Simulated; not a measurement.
# NaO+ (triplet): SPW92, PBE, r2SCAN over a scan of the distance O1–Na2, cc-pVDZ

How well do these functionals follow the top wave-function level for NaO+ (triplet) over a scan of the distance O1–Na2?

Computed with an electronic-structure code, Gaussian basis. Level: cc-pVDZ, all electrons in the functionals.

The runs, in order: SPW92, PBE, r2SCAN, at 2.027 Å; 2.223 Å; 2.517 Å; 2.820 Å; 3.122 Å; 3.477 Å; 4.001 Å; 4.659 Å; 5.632 Å; 6.835 Å; 8.513 Å.

79 further runs of the same task are left out: 65 for a known fault of the program, 11 that didn't finish, 3 set aside as unsound or not needed. Runs told in other sessions of the task aren't counted.

## (1) The geometry

The geometry derives from a PBE0/def2-TZVP stationary point (not a proven minimum). One bond is set to the value named and the two fragments are kept rigid.

2 atoms, charge 1, spin multiplicity 3.

Atoms are counted from 1 here; the program's logs count them from 0.

Bond lengths: O1–Na2 2.517 Å.

No dispersion term is added.

The geometry shown and the zero of energy belong to the point 2.517 Å. The yardstick, FCI, and other wave-function levels (R restricted, U unrestricted, valence and pair active spaces) come from earlier runs.

## (2) SPW92, 2.027 Å

in.yaml

```yaml
crystal:
  periodic: [false, false, false]
  atoms:
    - {symbol: O, position_ang: [0.000000, 0.000000, 0.000000]}
    - {symbol: Na, position_ang: [0.000000, 0.000000, 2.027000]}
basis:
  gaussian: {orbitals: cc-pVDZ}
total_charge: 1
magnetization: {spin_polarized: true, initial_magnetization: 2}
hamiltonian: {xc: {name: SPW92}}
```

On the command line:

```console
dft run in.yaml --threads 1 --pin off --events-out ev --progress --plain --max-ram 2393MiB
```

The log of the run, shortened:

```text
Functional definition: SPW92
  name "SPW92"
  cite "Dirac, Proc. Camb. Phil. Soc. 26, 376 (1930) doi:10.1017/S0305004100016108"
  cite "Slater, Phys. Rev. 81, 385 (1951) doi:10.1103/PhysRev.81.385"
  cite "Perdew & Wang, Phys. Rev. B 45, 13244 (1992) doi:10.1103/PhysRevB.45.13244"
[...]
383 factors; their error is unknown
[...]
mean field -6414.53899907 eV, -235.7299602853 hartree, gradient 1.6e-5 eV, S^2 2.002832; 4 other end points of the search recorded, 0 dependent functions left out
reference -6414.53908980 eV, -235.7299636193 hartree; 10, 8 occupied and 22, 24 virtual orbitals, 383 factors
Total energy: -6414.53908980 eV, -235.7299636193 hartree
```

It took 0.66 s on 1 thread of Intel Xeon at 2.60GHz, shared host.

From the report: ⟨S²⟩ of the determinant 2.003 (pure triplet: 2.00).

## (3) SPW92, 2.223 Å

Edit in.yaml of step 2 so:

```diff
@@ -4,3 +4,3 @@
     - {symbol: O, position_ang: [0.000000, 0.000000, 0.000000]}
-    - {symbol: Na, position_ang: [0.000000, 0.000000, 2.027000]}
+    - {symbol: Na, position_ang: [0.000000, 0.000000, 2.223000]}
 basis:
```

Launched as before.

The log of the run, shortened:

```text
Functional definition: SPW92
  name "SPW92"
  cite "Dirac, Proc. Camb. Phil. Soc. 26, 376 (1930) doi:10.1017/S0305004100016108"
  cite "Slater, Phys. Rev. 81, 385 (1951) doi:10.1103/PhysRev.81.385"
  cite "Perdew & Wang, Phys. Rev. B 45, 13244 (1992) doi:10.1103/PhysRevB.45.13244"
[...]
383 factors; their error is unknown
[...]
mean field -6414.76501071 eV, -235.7382660595 hartree, gradient 2.1e-5 eV, S^2 2.003305; 4 other end points of the search recorded, 0 dependent functions left out
reference -6414.76510619 eV, -235.7382695686 hartree; 10, 8 occupied and 22, 24 virtual orbitals, 383 factors
Total energy: -6414.76510619 eV, -235.7382695686 hartree
```

It took 0.63 s on 1 thread of Intel Xeon at 2.60GHz, shared host.

From the report: ⟨S²⟩ of the determinant 2.003 (pure triplet: 2.00).

## (4) SPW92, 2.517 Å

Edit in.yaml of step 3 so:

```diff
@@ -4,3 +4,3 @@
     - {symbol: O, position_ang: [0.000000, 0.000000, 0.000000]}
-    - {symbol: Na, position_ang: [0.000000, 0.000000, 2.223000]}
+    - {symbol: Na, position_ang: [0.000000, 0.000000, 2.517400]}
 basis:
```

Same command.

The log of the run, shortened:

```text
Functional definition: SPW92
  name "SPW92"
  cite "Dirac, Proc. Camb. Phil. Soc. 26, 376 (1930) doi:10.1017/S0305004100016108"
  cite "Slater, Phys. Rev. 81, 385 (1951) doi:10.1103/PhysRev.81.385"
  cite "Perdew & Wang, Phys. Rev. B 45, 13244 (1992) doi:10.1103/PhysRevB.45.13244"
[...]
383 factors; their error is unknown
[...]
mean field -6414.83168242 eV, -235.7407161998 hartree, gradient 4.6e-6 eV, S^2 2.004105; 4 other end points of the search recorded, 0 dependent functions left out
reference -6414.83178935 eV, -235.7407201295 hartree; 10, 8 occupied and 22, 24 virtual orbitals, 383 factors
Total energy: -6414.83178935 eV, -235.7407201295 hartree
```

Wall time 0.75 s (1 thread of Intel Xeon at 2.60GHz, shared host).

From the report: ⟨S²⟩ of the determinant 2.004 (pure triplet: 2.00).

## (5) SPW92, 2.820 Å

Edit in.yaml of step 4 so:

```diff
@@ -4,3 +4,3 @@
     - {symbol: O, position_ang: [0.000000, 0.000000, 0.000000]}
-    - {symbol: Na, position_ang: [0.000000, 0.000000, 2.517400]}
+    - {symbol: Na, position_ang: [0.000000, 0.000000, 2.820000]}
 basis:
```

The command is unchanged.

The log of the run, shortened:

```text
Functional definition: SPW92
  name "SPW92"
  cite "Dirac, Proc. Camb. Phil. Soc. 26, 376 (1930) doi:10.1017/S0305004100016108"
  cite "Slater, Phys. Rev. 81, 385 (1951) doi:10.1103/PhysRev.81.385"
  cite "Perdew & Wang, Phys. Rev. B 45, 13244 (1992) doi:10.1103/PhysRevB.45.13244"
[...]
383 factors; their error is unknown
[...]
mean field -6414.78906631 eV, -235.7391500867 hartree, gradient 1.7e-5 eV, S^2 2.004821; 4 other end points of the search recorded, 0 dependent functions left out
reference -6414.78918488 eV, -235.7391544439 hartree; 10, 8 occupied and 22, 24 virtual orbitals, 383 factors
Total energy: -6414.78918488 eV, -235.7391544439 hartree
```

Wall time 0.6 s (1 thread of Intel Xeon at 2.60GHz, shared host).

From the report: ⟨S²⟩ of the determinant 2.005 (pure triplet: 2.00).

From 2.517 Å: +0.043 eV.

## (6) SPW92, 3.122 Å

Edit in.yaml of step 5 so:

```diff
@@ -4,3 +4,3 @@
     - {symbol: O, position_ang: [0.000000, 0.000000, 0.000000]}
-    - {symbol: Na, position_ang: [0.000000, 0.000000, 2.820000]}
+    - {symbol: Na, position_ang: [0.000000, 0.000000, 3.122000]}
 basis:
```

Same command.

The log of the run, shortened:

```text
Functional definition: SPW92
  name "SPW92"
  cite "Dirac, Proc. Camb. Phil. Soc. 26, 376 (1930) doi:10.1017/S0305004100016108"
  cite "Slater, Phys. Rev. 81, 385 (1951) doi:10.1103/PhysRev.81.385"
  cite "Perdew & Wang, Phys. Rev. B 45, 13244 (1992) doi:10.1103/PhysRevB.45.13244"
[...]
383 factors; their error is unknown
[...]
mean field -6414.71541543 eV, -235.7364434667 hartree, gradient 8.2e-6 eV, S^2 2.005219; 4 other end points of the search recorded, 0 dependent functions left out
reference -6414.71553881 eV, -235.7364480008 hartree; 10, 8 occupied and 22, 24 virtual orbitals, 383 factors
Total energy: -6414.71553881 eV, -235.7364480008 hartree
```

Wall time 0.6 s (1 thread of Intel Xeon at 2.60GHz, shared host).

From the report: ⟨S²⟩ of the determinant 2.005 (pure triplet: 2.00).

From 2.517 Å: +0.116 eV.

## (7) SPW92, 3.477 Å

Edit in.yaml of step 6 so:

```diff
@@ -4,3 +4,3 @@
     - {symbol: O, position_ang: [0.000000, 0.000000, 0.000000]}
-    - {symbol: Na, position_ang: [0.000000, 0.000000, 3.122000]}
+    - {symbol: Na, position_ang: [0.000000, 0.000000, 3.477000]}
 basis:
```

The command is unchanged.

The log of the run, shortened:

```text
Functional definition: SPW92
  name "SPW92"
  cite "Dirac, Proc. Camb. Phil. Soc. 26, 376 (1930) doi:10.1017/S0305004100016108"
  cite "Slater, Phys. Rev. 81, 385 (1951) doi:10.1103/PhysRev.81.385"
  cite "Perdew & Wang, Phys. Rev. B 45, 13244 (1992) doi:10.1103/PhysRevB.45.13244"
[...]
383 factors; their error is unknown
[...]
mean field -6414.62182887 eV, -235.7330042241 hartree, gradient 1.2e-5 eV, S^2 2.005183; 4 other end points of the search recorded, 0 dependent functions left out
reference -6414.62192868 eV, -235.7330078920 hartree; 10, 8 occupied and 22, 24 virtual orbitals, 383 factors
Total energy: -6414.62192868 eV, -235.7330078920 hartree
```

Run time: 0.63 s. Hardware: 1 thread of Intel Xeon at 2.60GHz, shared host.

From the report: ⟨S²⟩ of the determinant 2.005 (pure triplet: 2.00).

From 2.517 Å: +0.210 eV.

## (8) SPW92, 4.001 Å

Edit in.yaml of step 7 so:

```diff
@@ -4,3 +4,3 @@
     - {symbol: O, position_ang: [0.000000, 0.000000, 0.000000]}
-    - {symbol: Na, position_ang: [0.000000, 0.000000, 3.477000]}
+    - {symbol: Na, position_ang: [0.000000, 0.000000, 4.001000]}
 basis:
```

Same command.

The log of the run, shortened:

```text
Functional definition: SPW92
  name "SPW92"
  cite "Dirac, Proc. Camb. Phil. Soc. 26, 376 (1930) doi:10.1017/S0305004100016108"
  cite "Slater, Phys. Rev. 81, 385 (1951) doi:10.1103/PhysRev.81.385"
  cite "Perdew & Wang, Phys. Rev. B 45, 13244 (1992) doi:10.1103/PhysRevB.45.13244"
[...]
383 factors; their error is unknown
[...]
mean field -6414.49850767 eV, -235.7284722536 hartree, gradient 7.0e-6 eV, S^2 2.004355; 4 other end points of the search recorded, 0 dependent functions left out
reference -6414.49858500 eV, -235.7284750955 hartree; 10, 8 occupied and 22, 24 virtual orbitals, 383 factors
Total energy: -6414.49858500 eV, -235.7284750955 hartree
```

Run time: 0.63 s. Hardware: 1 thread of Intel Xeon at 2.60GHz, shared host.

From the report: ⟨S²⟩ of the determinant 2.004 (pure triplet: 2.00).

From 2.517 Å: +0.333 eV.

## (9) SPW92, 4.659 Å

Edit in.yaml of step 8 so:

```diff
@@ -4,3 +4,3 @@
     - {symbol: O, position_ang: [0.000000, 0.000000, 0.000000]}
-    - {symbol: Na, position_ang: [0.000000, 0.000000, 4.001000]}
+    - {symbol: Na, position_ang: [0.000000, 0.000000, 4.659000]}
 basis:
```

The command is unchanged.

The log of the run, shortened:

```text
Functional definition: SPW92
  name "SPW92"
  cite "Dirac, Proc. Camb. Phil. Soc. 26, 376 (1930) doi:10.1017/S0305004100016108"
  cite "Slater, Phys. Rev. 81, 385 (1951) doi:10.1103/PhysRev.81.385"
  cite "Perdew & Wang, Phys. Rev. B 45, 13244 (1992) doi:10.1103/PhysRevB.45.13244"
[...]
383 factors; their error is unknown
[...]
mean field -6414.39836761 eV, -235.7247921744 hartree, gradient 2.6e-6 eV, S^2 2.003043; 4 other end points of the search recorded, 0 dependent functions left out
reference -6414.39845227 eV, -235.7247952857 hartree; 10, 8 occupied and 22, 24 virtual orbitals, 383 factors
Total energy: -6414.39845227 eV, -235.7247952857 hartree
```

Run time: 0.81 s. Hardware: 1 thread of Intel Xeon at 2.60GHz, shared host.

From the report: ⟨S²⟩ of the determinant 2.003 (pure triplet: 2.00).

From 2.517 Å: +0.433 eV.

## (10) SPW92, 5.632 Å

Edit in.yaml of step 9 so:

```diff
@@ -4,3 +4,3 @@
     - {symbol: O, position_ang: [0.000000, 0.000000, 0.000000]}
-    - {symbol: Na, position_ang: [0.000000, 0.000000, 4.659000]}
+    - {symbol: Na, position_ang: [0.000000, 0.000000, 5.632000]}
 basis:
```

Launched as before.

The log of the run, shortened:

```text
Functional definition: SPW92
  name "SPW92"
  cite "Dirac, Proc. Camb. Phil. Soc. 26, 376 (1930) doi:10.1017/S0305004100016108"
  cite "Slater, Phys. Rev. 81, 385 (1951) doi:10.1103/PhysRev.81.385"
  cite "Perdew & Wang, Phys. Rev. B 45, 13244 (1992) doi:10.1103/PhysRevB.45.13244"
[...]
383 factors; their error is unknown
[...]
mean field -6414.34515493 eV, -235.7228366442 hartree, gradient 4.1e-7 eV, S^2 2.002171; 4 other end points of the search recorded, 0 dependent functions left out
reference -6414.34525048 eV, -235.7228401558 hartree; 10, 8 occupied and 22, 24 virtual orbitals, 383 factors
Total energy: -6414.34525048 eV, -235.7228401558 hartree
```

Wall time 0.94 s (1 thread of Intel Xeon at 2.60GHz, shared host).

From the report: ⟨S²⟩ of the determinant 2.002 (pure triplet: 2.00).

From 2.517 Å: +0.487 eV.

## (11) SPW92, 6.835 Å

Edit in.yaml of step 10 so:

```diff
@@ -4,3 +4,3 @@
     - {symbol: O, position_ang: [0.000000, 0.000000, 0.000000]}
-    - {symbol: Na, position_ang: [0.000000, 0.000000, 5.632000]}
+    - {symbol: Na, position_ang: [0.000000, 0.000000, 6.835000]}
 basis:
```

Same command.

The log of the run, shortened:

```text
Functional definition: SPW92
  name "SPW92"
  cite "Dirac, Proc. Camb. Phil. Soc. 26, 376 (1930) doi:10.1017/S0305004100016108"
  cite "Slater, Phys. Rev. 81, 385 (1951) doi:10.1103/PhysRev.81.385"
  cite "Perdew & Wang, Phys. Rev. B 45, 13244 (1992) doi:10.1103/PhysRevB.45.13244"
[...]
383 factors; their error is unknown
[...]
mean field -6414.31890691 eV, -235.7218720475 hartree, gradient 3.5e-7 eV, S^2 2.001866; 4 other end points of the search recorded, 0 dependent functions left out
reference -6414.31900624 eV, -235.7218756978 hartree; 10, 8 occupied and 22, 24 virtual orbitals, 383 factors
Total energy: -6414.31900624 eV, -235.7218756978 hartree
```

It took 1 s on 1 thread of Intel Xeon at 2.60GHz, shared host.

From the report: ⟨S²⟩ of the determinant 2.002 (pure triplet: 2.00).

From 2.517 Å: +0.513 eV.

## (12) SPW92, 8.513 Å

Edit in.yaml of step 11 so:

```diff
@@ -4,3 +4,3 @@
     - {symbol: O, position_ang: [0.000000, 0.000000, 0.000000]}
-    - {symbol: Na, position_ang: [0.000000, 0.000000, 6.835000]}
+    - {symbol: Na, position_ang: [0.000000, 0.000000, 8.513000]}
 basis:
```

Same command.

The log of the run, shortened:

```text
Functional definition: SPW92
  name "SPW92"
  cite "Dirac, Proc. Camb. Phil. Soc. 26, 376 (1930) doi:10.1017/S0305004100016108"
  cite "Slater, Phys. Rev. 81, 385 (1951) doi:10.1103/PhysRev.81.385"
  cite "Perdew & Wang, Phys. Rev. B 45, 13244 (1992) doi:10.1103/PhysRevB.45.13244"
[...]
383 factors; their error is unknown
[...]
mean field -6414.30386571 eV, -235.7213192935 hartree, gradient 7.7e-6 eV, S^2 2.001734; 4 other end points of the search recorded, 0 dependent functions left out
reference -6414.30391759 eV, -235.7213212001 hartree; 10, 8 occupied and 22, 24 virtual orbitals, 383 factors
Total energy: -6414.30391759 eV, -235.7213212001 hartree
```

Wall time 1.2 s (1 thread of Intel Xeon at 2.60GHz, shared host).

From the report: ⟨S²⟩ of the determinant 2.002 (pure triplet: 2.00).

From 2.517 Å: +0.528 eV.

## (13) PBE, 2.027 Å

in.yaml

```yaml
crystal:
  periodic: [false, false, false]
  atoms:
    - {symbol: O, position_ang: [0.000000, 0.000000, 0.000000]}
    - {symbol: Na, position_ang: [0.000000, 0.000000, 2.027000]}
basis:
  gaussian: {orbitals: cc-pVDZ}
total_charge: 1
magnetization: {spin_polarized: true, initial_magnetization: 2}
hamiltonian: {xc: {name: PBE}}
output: {orbitals: {seedname: orbitals}}
```

Same command.

The log of the run, shortened:

```text
Functional definition: PBE
  name "PBE"
  cite "Perdew, Burke & Ernzerhof, Phys. Rev. Lett. 77, 3865 (1996) doi:10.1103/PhysRevLett.77.3865"
  parent pbe
[...]
383 factors; their error is unknown
[...]
mean field -6447.71208316 eV, -236.9490486398 hartree, gradient 1.5e-5 eV, S^2 2.002246; 4 other end points of the search recorded, 0 dependent functions left out
reference -6447.71217957 eV, -236.9490521829 hartree; 10, 8 occupied and 22, 24 virtual orbitals, 383 factors
Total energy: -6447.71217957 eV, -236.9490521829 hartree
```

Wall time 1.7 s (1 thread of Intel Xeon at 2.60GHz, shared host).

From the report: ⟨S²⟩ of the determinant 2.002 (pure triplet: 2.00).

## (14) PBE, 2.223 Å

Edit in.yaml of step 13 so:

```diff
@@ -4,3 +4,3 @@
     - {symbol: O, position_ang: [0.000000, 0.000000, 0.000000]}
-    - {symbol: Na, position_ang: [0.000000, 0.000000, 2.027000]}
+    - {symbol: Na, position_ang: [0.000000, 0.000000, 2.223000]}
 basis:
```

Same command.

The log of the run, shortened:

```text
Functional definition: PBE
  name "PBE"
  cite "Perdew, Burke & Ernzerhof, Phys. Rev. Lett. 77, 3865 (1996) doi:10.1103/PhysRevLett.77.3865"
  parent pbe
[...]
383 factors; their error is unknown
[...]
mean field -6447.98307919 eV, -236.9590075603 hartree, gradient 1.7e-5 eV, S^2 2.002483; 4 other end points of the search recorded, 0 dependent functions left out
reference -6447.98318073 eV, -236.9590112919 hartree; 10, 8 occupied and 22, 24 virtual orbitals, 383 factors
Total energy: -6447.98318073 eV, -236.9590112919 hartree
```

It took 1.8 s on 1 thread of Intel Xeon at 2.60GHz, shared host.

From the report: ⟨S²⟩ of the determinant 2.002 (pure triplet: 2.00).

## (15) PBE, 2.517 Å

Edit in.yaml of step 14 so:

```diff
@@ -4,3 +4,3 @@
     - {symbol: O, position_ang: [0.000000, 0.000000, 0.000000]}
-    - {symbol: Na, position_ang: [0.000000, 0.000000, 2.223000]}
+    - {symbol: Na, position_ang: [0.000000, 0.000000, 2.517400]}
 basis:
```

The command is unchanged.

The log of the run, shortened:

```text
Functional definition: PBE
  name "PBE"
  cite "Perdew, Burke & Ernzerhof, Phys. Rev. Lett. 77, 3865 (1996) doi:10.1103/PhysRevLett.77.3865"
  parent pbe
[...]
383 factors; their error is unknown
[...]
mean field -6448.08862862 eV, -236.9628864305 hartree, gradient 4.5e-6 eV, S^2 2.002870; 4 other end points of the search recorded, 0 dependent functions left out
reference -6448.08874315 eV, -236.9628906394 hartree; 10, 8 occupied and 22, 24 virtual orbitals, 383 factors
Total energy: -6448.08874315 eV, -236.9628906394 hartree
```

Run time: 1.6 s. Hardware: 1 thread of Intel Xeon at 2.60GHz, shared host.

From the report: ⟨S²⟩ of the determinant 2.003 (pure triplet: 2.00).

## (16) PBE, 2.820 Å

Edit in.yaml of step 15 so:

```diff
@@ -4,3 +4,3 @@
     - {symbol: O, position_ang: [0.000000, 0.000000, 0.000000]}
-    - {symbol: Na, position_ang: [0.000000, 0.000000, 2.517400]}
+    - {symbol: Na, position_ang: [0.000000, 0.000000, 2.820000]}
 basis:
```

The command is unchanged.

The log of the run, shortened:

```text
Functional definition: PBE
  name "PBE"
  cite "Perdew, Burke & Ernzerhof, Phys. Rev. Lett. 77, 3865 (1996) doi:10.1103/PhysRevLett.77.3865"
  parent pbe
[...]
383 factors; their error is unknown
[...]
mean field -6448.06737152 eV, -236.9621052463 hartree, gradient 1.9e-5 eV, S^2 2.003221; 4 other end points of the search recorded, 0 dependent functions left out
reference -6448.06749867 eV, -236.9621099192 hartree; 10, 8 occupied and 22, 24 virtual orbitals, 383 factors
Total energy: -6448.06749867 eV, -236.9621099192 hartree
```

Wall time 1.8 s (1 thread of Intel Xeon at 2.60GHz, shared host).

From the report: ⟨S²⟩ of the determinant 2.003 (pure triplet: 2.00).

From 2.517 Å: +0.021 eV.

## (17) PBE, 3.122 Å

Edit in.yaml of step 16 so:

```diff
@@ -4,3 +4,3 @@
     - {symbol: O, position_ang: [0.000000, 0.000000, 0.000000]}
-    - {symbol: Na, position_ang: [0.000000, 0.000000, 2.820000]}
+    - {symbol: Na, position_ang: [0.000000, 0.000000, 3.122000]}
 basis:
```

Launched as before.

The log of the run, shortened:

```text
Functional definition: PBE
  name "PBE"
  cite "Perdew, Burke & Ernzerhof, Phys. Rev. Lett. 77, 3865 (1996) doi:10.1103/PhysRevLett.77.3865"
  parent pbe
[...]
383 factors; their error is unknown
[...]
mean field -6448.00584268 eV, -236.9598441030 hartree, gradient 8.9e-6 eV, S^2 2.003423; 4 other end points of the search recorded, 0 dependent functions left out
reference -6448.00597292 eV, -236.9598488892 hartree; 10, 8 occupied and 22, 24 virtual orbitals, 383 factors
Total energy: -6448.00597292 eV, -236.9598488892 hartree
```

It took 1.6 s on 1 thread of Intel Xeon at 2.60GHz, shared host.

From the report: ⟨S²⟩ of the determinant 2.003 (pure triplet: 2.00).

From 2.517 Å: +0.083 eV.

## (18) PBE, 3.477 Å

Edit in.yaml of step 17 so:

```diff
@@ -4,3 +4,3 @@
     - {symbol: O, position_ang: [0.000000, 0.000000, 0.000000]}
-    - {symbol: Na, position_ang: [0.000000, 0.000000, 3.122000]}
+    - {symbol: Na, position_ang: [0.000000, 0.000000, 3.477000]}
 basis:
```

The command is unchanged.

The log of the run, shortened:

```text
Functional definition: PBE
  name "PBE"
  cite "Perdew, Burke & Ernzerhof, Phys. Rev. Lett. 77, 3865 (1996) doi:10.1103/PhysRevLett.77.3865"
  parent pbe
[...]
383 factors; their error is unknown
[...]
mean field -6447.92032019 eV, -236.9567012095 hartree, gradient 3.8e-6 eV, S^2 2.003426; 4 other end points of the search recorded, 0 dependent functions left out
reference -6447.92042316 eV, -236.9567049937 hartree; 10, 8 occupied and 22, 24 virtual orbitals, 383 factors
Total energy: -6447.92042316 eV, -236.9567049937 hartree
```

It took 1.8 s on 1 thread of Intel Xeon at 2.60GHz, shared host.

From the report: ⟨S²⟩ of the determinant 2.003 (pure triplet: 2.00).

From 2.517 Å: +0.168 eV.

## (19) PBE, 4.001 Å

Edit in.yaml of step 18 so:

```diff
@@ -4,3 +4,3 @@
     - {symbol: O, position_ang: [0.000000, 0.000000, 0.000000]}
-    - {symbol: Na, position_ang: [0.000000, 0.000000, 3.477000]}
+    - {symbol: Na, position_ang: [0.000000, 0.000000, 4.001000]}
 basis:
```

Same command.

The log of the run, shortened:

```text
Functional definition: PBE
  name "PBE"
  cite "Perdew, Burke & Ernzerhof, Phys. Rev. Lett. 77, 3865 (1996) doi:10.1103/PhysRevLett.77.3865"
  parent pbe
[...]
383 factors; their error is unknown
[...]
mean field -6447.80251872 eV, -236.9523720855 hartree, gradient 3.3e-6 eV, S^2 2.003076; 4 other end points of the search recorded, 0 dependent functions left out
reference -6447.80259869 eV, -236.9523750243 hartree; 10, 8 occupied and 22, 24 virtual orbitals, 383 factors
Total energy: -6447.80259869 eV, -236.9523750243 hartree
```

Run time: 2.2 s. Hardware: 1 thread of Intel Xeon at 2.60GHz, shared host.

From the report: ⟨S²⟩ of the determinant 2.003 (pure triplet: 2.00).

From 2.517 Å: +0.286 eV.

## (20) PBE, 4.659 Å

Edit in.yaml of step 19 so:

```diff
@@ -4,3 +4,3 @@
     - {symbol: O, position_ang: [0.000000, 0.000000, 0.000000]}
-    - {symbol: Na, position_ang: [0.000000, 0.000000, 4.001000]}
+    - {symbol: Na, position_ang: [0.000000, 0.000000, 4.659000]}
 basis:
```

The command is unchanged.

The log of the run, shortened:

```text
Functional definition: PBE
  name "PBE"
  cite "Perdew, Burke & Ernzerhof, Phys. Rev. Lett. 77, 3865 (1996) doi:10.1103/PhysRevLett.77.3865"
  parent pbe
[...]
383 factors; their error is unknown
[...]
mean field -6447.70333103 eV, -236.9487270052 hartree, gradient 4.5e-6 eV, S^2 2.002404; 4 other end points of the search recorded, 0 dependent functions left out
reference -6447.70341981 eV, -236.9487302677 hartree; 10, 8 occupied and 22, 24 virtual orbitals, 383 factors
Total energy: -6447.70341981 eV, -236.9487302677 hartree
```

Run time: 2.1 s. Hardware: 1 thread of Intel Xeon at 2.60GHz, shared host.

From the report: ⟨S²⟩ of the determinant 2.002 (pure triplet: 2.00).

From 2.517 Å: +0.385 eV.

[end of part 1 of 2]
